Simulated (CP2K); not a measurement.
**A workflow on CH2O (SMILES C=O)**

We compute energy and gradient (PM6), then energy and forces, then energy and gradient, then energy and gradient, then energy and forces, then energy and forces of CH2O. 

The calculation is run with CP2K 2026.2.

**Experimental background.**

Formaldehyde is a planar molecule in its electronic ground state, X̃ ¹A₁. The ground-state rotational constants from earlier work, based on microwave frequencies and combination differences, are A″ = 281970.572 ± 0.024 MHz, B″ = 38836.0455 ± 0.0013 MHz and C″ = 34002.2034 ± 0.0012 MHz, as quoted in [1]. A fit to the Doppler-limited ultraviolet 2₀¹4₀³ band of the vapour at 293 K and 50 Pa gives 281970.85 ± 0.27, 38836.53 ± 0.27 and 34002.67 ± 0.16 MHz [1]. The two sets differ by less than 0.5 MHz, though for C″ this is about three times the fit uncertainty; the earlier set is the more precise. All these constants include zero-point motion. Those of the equilibrium structure are higher, by roughly 1 % for A and less for B and C.

The near-ultraviolet absorption leads to the Ã ¹A₂ state, which is pyramidal at equilibrium. Laser absorption at 293 K places the origin of the 2₀¹4₀³ band at 30340.08 cm⁻¹ and that of the 2₀²4₀¹ band at 919120592 ± 48 MHz, where the uncertainty is that of the fit only and the absolute accuracy is about 600 MHz [1]. Both upper levels carry quanta of C=O stretching and out-of-plane bending, so neither origin is a vertical or a 0–0 excitation energy. The upper-state constants A′, B′ and C′ are 246402.8 ± 4.0, 33158.0 ± 1.9 and 30268.8 ± 2.3 MHz for the level 2¹4³, and 259111.6 ± 4.3, 32952.3 ± 3.3 and 29764.4 ± 3.9 MHz for 2²4¹ [1]. Data at the high-wavenumber end were excluded from the 2₀¹4₀³ fit because line positions there were strongly perturbed [1].

Dual-comb spectroscopy of the vapour, at a resolution of 50 GHz, identified individual rovibronic transitions at 873.8, 874.6 and 875.4 THz (each ± 0.1 THz) in the 4₀³ band, and at 884.5 ± 0.2, 885.3 ± 0.2 and 886.2 ± 0.1 THz in the 2₀¹4₀¹ band [2]. These are not band maxima.

Photoionization of the gas, made by pyrolysis of paraformaldehyde, gives an appearance energy of 10.88 ± 0.04 eV for H₂CO⁺, from a linear extrapolation at threshold [3]. The source finds it in excellent agreement with the literature ionization energy [3].

The vibrational frequencies come from molecules in cold solids. In an argon matrix at 11 K, formaldehyde from irradiated methanol ice has its C=O stretch at 1742.1 cm⁻¹ and its CH₂ scissoring mode at 1499.1 cm⁻¹ [5]. Formaldehyde ice at 15 K absorbs near 1727 cm⁻¹ and at 1499 and 1253 cm⁻¹ [4]; the last band is probably the CH₂ rock. Formaldehyde formed from OCS and hydrogen atoms on amorphous water ice at 10 K has bands at 1720 and 1500 cm⁻¹ [6]. The C=O stretch is thus 15 to 22 cm⁻¹ lower in the ices than in argon, presumably through stronger intermolecular interactions, while the scissoring mode hardly moves. For the C=O stretch, the argon value is the closest of these to the free molecule. Harmonic frequencies for both modes lie higher than the observed fundamentals, by roughly 30 cm⁻¹, because of anharmonicity.

Sources

[1] "Spectroscopy of formaldehyde in the 30140-30790cm^-1 range" (2008, arXiv:0804.0207)
[2] "Broadband near-ultraviolet dual comb spectroscopy" (2023, arXiv:2312.07038)
[3] "Experimental Characterization of the Isomer-Selective Generation of the Astrochemically Relevant Hydroxymethylene Radical Cation (HCOH•+/DCOH•+)" (2024, doi:10.1021/acs.jpclett.4c02374)
[4] "H-atom addition and abstraction reactions in mixed CO, H2CO and CH3OH ices: an extended view on complex organic molecule formation" (2016, arXiv:1606.01049)
[5] "VIZSLA -- Versatile Ice Zigzag Sublimation Setup for Laboratory Astrochemistry" (2021, arXiv:2107.00445)
[6] "Successive H-atom addition to solid OCS on compact amorphous solid water" (2021, arXiv:2109.02296)

The runs below aren't set against these values.

## (1) Starting point

CH2O: 4 atoms, total charge 0, spin state singlet. SMILES: `C=O`. The start is not the relaxed shape.

Bond lengths: C1–O2 1.195 Å, C1–H3 1.109 Å, C1–H4 0.998 Å. Angles: O2–C1–H3 122.0°, O2–C1–H4 122.0°, H3–C1–H4 116.0°.

## (2) Energy and gradient at PM6 (run 1)

File molecule.xyz:

```xyz
4

C     -0.016950    -0.112167    -0.003720
O      0.677850     0.434433     0.800880
H     -0.558950     0.449733    -0.790920
H     -0.144300    -1.101900    -0.007500
```

File gas.inp:

```
&GLOBAL
  PROJECT_NAME gas
  RUN_TYPE ENERGY_FORCE
  PRINT_LEVEL MEDIUM
&END GLOBAL
&FORCE_EVAL
  METHOD QUICKSTEP
  &DFT
    CHARGE 0
    MULTIPLICITY 1
    &QS
      METHOD PM6
      EPS_DEFAULT 1.0E-10
      &SE
        &COULOMB
          CUTOFF [angstrom] 50
          RC_RANGE [angstrom] 0
        &END COULOMB
        &EXCHANGE
          CUTOFF [angstrom] 50
          RC_RANGE [angstrom] 0
        &END EXCHANGE
      &END SE
    &END QS
    &POISSON
      PERIODIC NONE
      POISSON_SOLVER ANALYTIC
    &END POISSON
    &SCF
      SCF_GUESS ATOMIC
      EPS_SCF 1.0E-06
      MAX_SCF 100
      ADDED_MOS 2
      &DIAGONALIZATION
        ALGORITHM STANDARD
      &END DIAGONALIZATION
      &MIXING
        METHOD DIRECT_P_MIXING
        ALPHA 0.4
      &END MIXING
    &END SCF
    &PRINT
      &MOMENTS
        PERIODIC F
        REFERENCE COM
        MAX_MOMENT 1
      &END MOMENTS
      &MO ON
        ENERGIES T
        OCCUPATION_NUMBERS T
        NDIGITS 6
        &EACH
          QS_SCF 0
        &END EACH
        ADD_LAST NUMERIC
      &END MO
      &HIRSHFELD OFF
      &END HIRSHFELD
    &END PRINT
  &END DFT
  &SUBSYS
    &CELL
      ABC [angstrom] 13.2 13.6 13.6
      PERIODIC NONE
    &END CELL
    &TOPOLOGY
      COORD_FILE_NAME molecule.xyz
      COORD_FILE_FORMAT XYZ
      &CENTER_COORDINATES
      &END CENTER_COORDINATES
    &END TOPOLOGY
  &END SUBSYS
  &PRINT
    &FORCES ON
    &END FORCES
  &END PRINT
&END FORCE_EVAL
```

Command:

```bash
OMP_NUM_THREADS=1 cp2k.psmp gas.inp > gas.out
```

The log of the run:

```text
CP2K| version string:                                       CP2K version 2026.2
 CP2K| Input file name                                                   gas.inp

[... 169 lines left out ...]
  *** SCF run converged in    16 steps ***
[... 9 lines left out ...]
  Heat of formation [kcal/mol]:                               -17.26642109516742
[... 23 lines left out ...]
 SE_DIPOLE| Moment [a.u.]           0.62804269       0.48240089       0.72916534
[... 1 line left out ...]
 SE_DIPOLE| Derivative [a.u.]       0.00000000       0.00000000       0.00000000
[... 43 lines left out ...]
 -------------------------------------------------------------------------------
```

It took 1 s on 1 thread of Intel Xeon 6975P-C (Granite Rapids), shared host; peak memory 0.19 GiB.

## (3) Energy and gradient at PM6 (run 2)

File molecule.xyz:

```xyz
4

C     -0.009880    -0.057220    -0.003510
O      0.684920     0.489380     0.801090
H     -0.551880     0.504680    -0.790710
H     -0.144300    -1.101900    -0.007500
```

File molecule.inp:

```
&GLOBAL
  PROJECT molecule
  RUN_TYPE ENERGY_FORCE
  PRINT_LEVEL MEDIUM
&END GLOBAL

&FORCE_EVAL
  METHOD QUICKSTEP
  &DFT
    CHARGE 0
    MULTIPLICITY 1
    &QS
      METHOD PM6
      EPS_DEFAULT 1.0E-10
      &SE
        &COULOMB
          CUTOFF [angstrom] 50
          RC_RANGE [angstrom] 0
        &END COULOMB
        &EXCHANGE
          CUTOFF [angstrom] 50
          RC_RANGE [angstrom] 0
        &END EXCHANGE
      &END SE
    &END QS
    &POISSON
      PERIODIC NONE
      POISSON_SOLVER ANALYTIC
    &END POISSON
    &SCF
      SCF_GUESS ATOMIC
      EPS_SCF 1.0E-06
      MAX_SCF 100
      ADDED_MOS 2
      &DIAGONALIZATION
        ALGORITHM STANDARD
      &END DIAGONALIZATION
      &MIXING
        METHOD DIRECT_P_MIXING
        ALPHA 0.4
      &END MIXING
    &END SCF
    &PRINT
      &MOMENTS
        PERIODIC F
        REFERENCE COM
        MAX_MOMENT 1
      &END MOMENTS
      &MO ON
        ENERGIES T
        OCCUPATION_NUMBERS T
        NDIGITS 6
        &EACH
          QS_SCF 0
        &END EACH
        ADD_LAST NUMERIC
      &END MO
      &HIRSHFELD OFF
      &END HIRSHFELD
    &END PRINT
  &END DFT
  &SUBSYS
    &CELL
      ABC [angstrom] 13.2 13.6 13.6
      PERIODIC NONE
    &END CELL
    &TOPOLOGY
      COORD_FILE_NAME molecule.xyz
      COORD_FILE_FORMAT XYZ
      &CENTER_COORDINATES
      &END CENTER_COORDINATES
    &END TOPOLOGY
  &END SUBSYS
  &PRINT
    &FORCES ON
    &END FORCES
  &END PRINT
&END FORCE_EVAL
```

Command:

```bash
OMP_NUM_THREADS=1 cp2k.psmp -i molecule.inp > molecule.out 2>&1
```

The log of the run:

```text
CP2K| version string:                                       CP2K version 2026.2
 CP2K| Input file name                                              molecule.inp

[... 169 lines left out ...]
  *** SCF run converged in    16 steps ***
[... 9 lines left out ...]
  Heat of formation [kcal/mol]:                               -19.77826760156137
[... 23 lines left out ...]
 SE_DIPOLE| Moment [a.u.]           0.63004106       0.48993725       0.73051556
[... 1 line left out ...]
 SE_DIPOLE| Derivative [a.u.]       0.00000000       0.00000000       0.00000000
[... 43 lines left out ...]
 -------------------------------------------------------------------------------
```

Run time: 0.99 s. Hardware: 1 thread of Intel Xeon 6975P-C (Granite Rapids), shared host; peak memory 0.19 GiB.

## (4) Energy and gradient at PM6 (run 3)

File molecule.xyz:

```xyz
4

C     -0.002797    -0.002174    -0.003300
O      0.692003     0.544426     0.801300
H     -0.544797     0.559726    -0.790500
H     -0.144300    -1.101900    -0.007500
```

File mol.inp:

```
&GLOBAL
    PROJECT mol
    RUN_TYPE ENERGY_FORCE
    PRINT_LEVEL MEDIUM
&END

&FORCE_EVAL
    METHOD Quickstep
    &DFT
        &QS
            METHOD PM6
            EPS_DEFAULT 1.0E-10
            &SE
                &COULOMB
                    CUTOFF [angstrom] 50
                    RC_RANGE [angstrom] 0
                &END
                &EXCHANGE
                    CUTOFF [angstrom] 50
                    RC_RANGE [angstrom] 0
                &END
            &END
        &END
        &POISSON
            PERIODIC NONE
            POISSON_SOLVER ANALYTIC
        &END
        &SCF
            SCF_GUESS ATOMIC
            EPS_SCF 1.0E-06
            MAX_SCF 100
            ADDED_MOS 2
            &DIAGONALIZATION
                ALGORITHM STANDARD
            &END
            &MIXING
                METHOD DIRECT_P_MIXING
                ALPHA 0.4
            &END
        &END
        &PRINT
            &MOMENTS
                PERIODIC F
                REFERENCE COM
                MAX_MOMENT 1
            &END
            &MO ON
                ENERGIES T
                OCCUPATION_NUMBERS T
                NDIGITS 6
                &EACH
                    QS_SCF 0
                &END
                ADD_LAST NUMERIC
            &END
            &HIRSHFELD OFF
            &END
        &END
    &END
    &SUBSYS
        &CELL
            ABC 13.2 13.7 13.6
            PERIODIC NONE
        &END
        &TOPOLOGY
            COORD_FILE_NAME molecule.xyz
            COORD_FILE_FORMAT XYZ
            &CENTER_COORDINATES
            &END
        &END
    &END
    &PRINT
        &FORCES ON
        &END
    &END
&END
```

Command:

```bash
OMP_NUM_THREADS=1 cp2k.psmp -i mol.inp -o mol.out
```

The log of the run:

```text
CP2K| version string:                                       CP2K version 2026.2
 CP2K| Input file name                                                   mol.inp

[... 169 lines left out ...]
  *** SCF run converged in    16 steps ***
[... 9 lines left out ...]
  Heat of formation [kcal/mol]:                               -20.37476888277301
[... 23 lines left out ...]
 SE_DIPOLE| Moment [a.u.]           0.63170123       0.49696268       0.73151361
[... 1 line left out ...]
 SE_DIPOLE| Derivative [a.u.]       0.00000000       0.00000000       0.00000000
[... 43 lines left out ...]
 -------------------------------------------------------------------------------
```

It took 1 s on 1 thread of Intel Xeon 6975P-C (Granite Rapids), shared host; peak memory 0.19 GiB.

## (5) Energy and gradient at PM6 (run 4)

File molecule.xyz:

```xyz
4

C      0.004273     0.052772    -0.003090
O      0.699073     0.599372     0.801510
H     -0.537727     0.614672    -0.790290
H     -0.144300    -1.101900    -0.007500
```

File job.inp:

```
&FORCE_EVAL
  METHOD Quickstep
  &DFT
    CHARGE 0
    MULTIPLICITY 1
    &QS
      METHOD PM6
      EPS_DEFAULT 1.0E-10
      &SE
        &COULOMB
          CUTOFF [angstrom] 50
          RC_RANGE [angstrom] 0
        &END COULOMB
        &EXCHANGE
          CUTOFF [angstrom] 50
          RC_RANGE [angstrom] 0
        &END EXCHANGE
      &END SE
    &END QS
    &POISSON
      PERIODIC NONE
      POISSON_SOLVER ANALYTIC
    &END POISSON
    &SCF
      SCF_GUESS ATOMIC
      EPS_SCF 1.0E-06
      MAX_SCF 100
      ADDED_MOS 2
      &DIAGONALIZATION
        ALGORITHM STANDARD
      &END DIAGONALIZATION
      &MIXING
        METHOD DIRECT_P_MIXING
        ALPHA 0.4
      &END MIXING
    &END SCF
    &PRINT
      &MOMENTS
        PERIODIC F
        REFERENCE COM
        MAX_MOMENT 1
      &END MOMENTS
      &MO ON
        ENERGIES T
        OCCUPATION_NUMBERS T
        NDIGITS 6
        &EACH
          QS_SCF 0
        &END EACH
        ADD_LAST NUMERIC
      &END MO
      &HIRSHFELD OFF
      &END HIRSHFELD
    &END PRINT
  &END DFT
  &SUBSYS
    &CELL
      ABC [angstrom] 13.2 13.7 13.6
      PERIODIC NONE
    &END CELL
    &TOPOLOGY
      COORD_FILE_NAME molecule.xyz
      COORD_FILE_FORMAT XYZ
      &CENTER_COORDINATES
      &END CENTER_COORDINATES
    &END TOPOLOGY
  &END SUBSYS
  &PRINT
    &FORCES ON
    &END FORCES
  &END PRINT
&END FORCE_EVAL

&GLOBAL
  PROJECT job
  RUN_TYPE ENERGY_FORCE
  PRINT_LEVEL MEDIUM
&END GLOBAL
```

Command:

```bash
OMP_NUM_THREADS=1 cp2k.psmp job.inp > job.out
```

The log of the run:

```text
CP2K| version string:                                       CP2K version 2026.2
 CP2K| Input file name                                                   job.inp

[... 169 lines left out ...]
  *** SCF run converged in    16 steps ***
[... 9 lines left out ...]
  Heat of formation [kcal/mol]:                               -19.29057751141877
[... 23 lines left out ...]
 SE_DIPOLE| Moment [a.u.]           0.63295072       0.50314350       0.73212043
[... 1 line left out ...]
 SE_DIPOLE| Derivative [a.u.]       0.00000000       0.00000000       0.00000000
[... 43 lines left out ...]
 -------------------------------------------------------------------------------
```

Run time: 0.95 s. Hardware: 1 thread of Intel Xeon 6975P-C (Granite Rapids), shared host; peak memory 0.19 GiB.

## (6) Energy and forces at PM6 (run 5)

File molecule.xyz:

```xyz
4

C      0.011356     0.107818    -0.002880
O      0.706156     0.654418     0.801720
H     -0.530644     0.669718    -0.790080
H     -0.144300    -1.101900    -0.007500
```

File gas.inp:

```
&GLOBAL
  PROJECT_NAME gas
  RUN_TYPE ENERGY_FORCE
  PRINT_LEVEL MEDIUM
&END

&FORCE_EVAL
  METHOD Quickstep
  &DFT
    CHARGE 0
    MULTIPLICITY 1
    &QS
      METHOD PM6
      EPS_DEFAULT 1.0E-10
      &SE
        &COULOMB
          CUTOFF [angstrom] 50
          RC_RANGE [angstrom] 0
        &END
        &EXCHANGE
          CUTOFF [angstrom] 50
          RC_RANGE [angstrom] 0
        &END
      &END
    &END
    ! isolated system
    &POISSON
      PERIODIC NONE
      POISSON_SOLVER ANALYTIC
    &END
    &SCF
      SCF_GUESS ATOMIC
      EPS_SCF 1.0E-06
      MAX_SCF 100
      ADDED_MOS 2
      &DIAGONALIZATION
        ALGORITHM STANDARD
      &END
      &MIXING
        METHOD DIRECT_P_MIXING
        ALPHA 0.4
      &END
    &END
    ! extra output
    &PRINT
      &MOMENTS
        PERIODIC F
        REFERENCE COM
        MAX_MOMENT 1
      &END
      &MO ON
        ENERGIES T
        OCCUPATION_NUMBERS T
        NDIGITS 6
        &EACH
          QS_SCF 0
        &END
        ADD_LAST NUMERIC
      &END
      &HIRSHFELD OFF
      &END
    &END
  &END
  ! atoms, cell and kinds
  &SUBSYS
    ! box in angstrom
    &CELL
      ABC [angstrom] 13.2 13.8 13.6
      PERIODIC NONE
    &END
    &TOPOLOGY
      COORD_FILE_NAME molecule.xyz
      COORD_FILE_FORMAT XYZ
      &CENTER_COORDINATES
      &END
    &END
  &END
  ! extra output
  &PRINT
    &FORCES ON
    &END
  &END
&END
```

Command:

```bash
OMP_NUM_THREADS=1 cp2k.psmp -i gas.inp -o gas.out
```

The log of the run:

```text
CP2K| version string:                                       CP2K version 2026.2
 CP2K| Input file name                                                   gas.inp

[... 169 lines left out ...]
  *** SCF run converged in    16 steps ***
[... 9 lines left out ...]
  Heat of formation [kcal/mol]:                               -16.75758443289429
[... 23 lines left out ...]
 SE_DIPOLE| Moment [a.u.]           0.63373630       0.50825062       0.73230442
[... 1 line left out ...]
 SE_DIPOLE| Derivative [a.u.]       0.00000000       0.00000000       0.00000000
[... 43 lines left out ...]
 -------------------------------------------------------------------------------
```

Run time: 0.95 s. Hardware: 1 thread of Intel Xeon 6975P-C (Granite Rapids), shared host; peak memory 0.19 GiB.

## (7) Energy and forces at PM6 (run 6)

File molecule.xyz:

```xyz
4

C      0.025496     0.217711    -0.002460
O      0.720296     0.764311     0.802140
H     -0.516504     0.779611    -0.789660
H     -0.144300    -1.101900    -0.007500
```

job.inp, as its differences from that of step 5:

```diff
@@ -1,6 +1,11 @@
+&GLOBAL
+  PROJECT_NAME job
+  RUN_TYPE ENERGY_FORCE
+  PRINT_LEVEL MEDIUM
+&END GLOBAL
+
 &FORCE_EVAL
-  METHOD Quickstep
+  METHOD QS
   &DFT
-    CHARGE 0
-    MULTIPLICITY 1
+    # Quickstep
     &QS
@@ -19,2 +24,3 @@
     &END QS
+    # cluster boundary conditions
     &POISSON
@@ -55,5 +61,7 @@
   &END DFT
+  # structure
   &SUBSYS
+    # box in angstrom
     &CELL
-      ABC [angstrom] 13.2 13.7 13.6
+      ABC 13.2 13.9 13.6
       PERIODIC NONE
@@ -72,7 +80 @@
 &END FORCE_EVAL
-
-&GLOBAL
-  PROJECT job
-  RUN_TYPE ENERGY_FORCE
-  PRINT_LEVEL MEDIUM
-&END GLOBAL
```

Command:

```bash
OMP_NUM_THREADS=1 cp2k.psmp -i job.inp -o job.out
```

The log of the run:

```text
CP2K| version string:                                       CP2K version 2026.2
 CP2K| Input file name                                                   job.inp

[... 169 lines left out ...]
  *** SCF run converged in    16 steps ***
[... 9 lines left out ...]
  Heat of formation [kcal/mol]:                                -8.27573153155379
[... 23 lines left out ...]
 SE_DIPOLE| Moment [a.u.]           0.63374247       0.51453540       0.73129616
[... 1 line left out ...]
 SE_DIPOLE| Derivative [a.u.]       0.00000000       0.00000000       0.00000000
[... 43 lines left out ...]
 -------------------------------------------------------------------------------
```

Run time: 0.97 s. Hardware: 1 thread of Intel Xeon 6975P-C (Granite Rapids), shared host; peak memory 0.18 GiB.

## (8) Outcome

| quantity | value |
| --- | --- |
| run 1, PM6: total energy | -16.17277 Eh |
| run 1, PM6: dipole moment | 2.74 D |
| run 1, PM6: HOMO energy | -10.26 eV |
| run 1, PM6: LUMO energy | 0.05 eV |
| run 1, PM6: HOMO–LUMO gap | 10.31 eV |
| run 1, PM6: heat of formation | -17.3 kcal/mol |
| run 1, PM6: largest force on an atom | 2.783 eV/Å |
| run 2, PM6: total energy | -16.17677 Eh |
| run 2, PM6: dipole moment | 2.75 D |
| run 2, PM6: HOMO energy | -10.23 eV |
| run 2, PM6: LUMO energy | 0.08 eV |
| run 2, PM6: heat of formation | -19.8 kcal/mol |
| run 2, PM6: largest force on an atom | 1.535 eV/Å |
| run 3, PM6: total energy | -16.17772 Eh |
| run 3, PM6: dipole moment | 2.76 D |
| run 3, PM6: HOMO energy | -10.18 eV |
| run 3, PM6: LUMO energy | 0.12 eV |
| run 3, PM6: HOMO–LUMO gap | 10.30 eV |
| run 3, PM6: heat of formation | -20.4 kcal/mol |
| run 3, PM6: largest force on an atom | 1.439 eV/Å |
| run 4, PM6: total energy | -16.17599 Eh |
| run 4, PM6: dipole moment | 2.77 D |
| run 4, PM6: HOMO energy | -10.14 eV |
| run 4, PM6: LUMO energy | 0.16 eV |
| run 4, PM6: HOMO–LUMO gap | 10.29 eV |
| run 4, PM6: heat of formation | -19.3 kcal/mol |

What this shows: Mulliken charges (run 4, PM6) run from -0.42 on O2 to +0.23 on C1.
